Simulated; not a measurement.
According to the unnamed program at the HSE06 level (PAW), CdS in the zinc blende structure (F-43m) relaxes to a = 5.886 Å. S has 4 nearest neighbours from 2.55 Å (tetrahedral); Cd has 4 nearest neighbours from 2.55 Å (tetrahedral).

It is gapped at this level: 2.10 eV (direct). The valence maximum lies at Γ and the conduction minimum at Γ.

An equation-of-state fit gives a bulk modulus of 59.4 GPa. Bader charges are S -0.94, Cd +0.94 e.

Measured, for comparison: gap (eV) 2.48 [0 K or low temperature; 4 K; as given in arXiv:1206.3780] against 2.10 (no spin–orbit coupling); a (Å) 5.832 [room temperature; as given in arXiv:1206.3780] against 5.886. The calculation is for a static lattice.

The HSE06 relaxation kept the symmetry of its start. The hybrid was solved on a coarse mesh, the path and, where they were found, the r²SCAN edge points; its band edges are the extreme levels among these. Scalar-relativistic: spin–orbit coupling is off unless named, which matters more the heavier the elements.

Potentials: the later of the program's two PAW sets.
